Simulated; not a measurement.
In PBE in a plane-wave PAW code, Fe in the bcc (W type) structure (Im-3m) relaxes to a = 2.831 Å.

Electronic character: metallic (no gap). The magnetic state found is ferromagnetic. The net moment is 2.17 μB per atom.

The bulk modulus is 192 GPa. The relaxed-ion elastic constants in GPa are C11 = 277, C12 = 150, C44 = 111. The elastic constants imply a Debye temperature near 488 K.

Measured, for comparison: a (Å) 2.853 [static lattice; 0 K; as given in Daniel Mejia-Rodriguez, S. B. Trickey, Physical review. B. (2018), arXiv:1807.09216] against 2.831; B₀ (GPa) 174 [static lattice; 0 K; as given in H. Levämäki, M. P. J. Punkkinen, K. Kokko et al., Physical Review B (2014), arXiv:1402.3671] against 192; C11 (GPa) 243 [0 K or low temperature; 4 K; as given in Xianwei Sha, R. E. Cohen, Physical Review B (2006), arXiv:cond-mat/0612308] against 277. The calculation is for a static lattice.

The cell was relaxed with PBE under the symmetry of its start. The final state is ferromagnetic, chosen from 3 collinear starts compared on coarse meshes (ties went to the first, and starts can fall back to one state), not a proven ground state. Textbook magnetic order: ferromagnetic. As this level gives no gap, shear constants depend on the k-mesh and smearing (Fermi–Dirac, 0.1 eV here).

Potentials: the earlier of the program's two PAW sets.
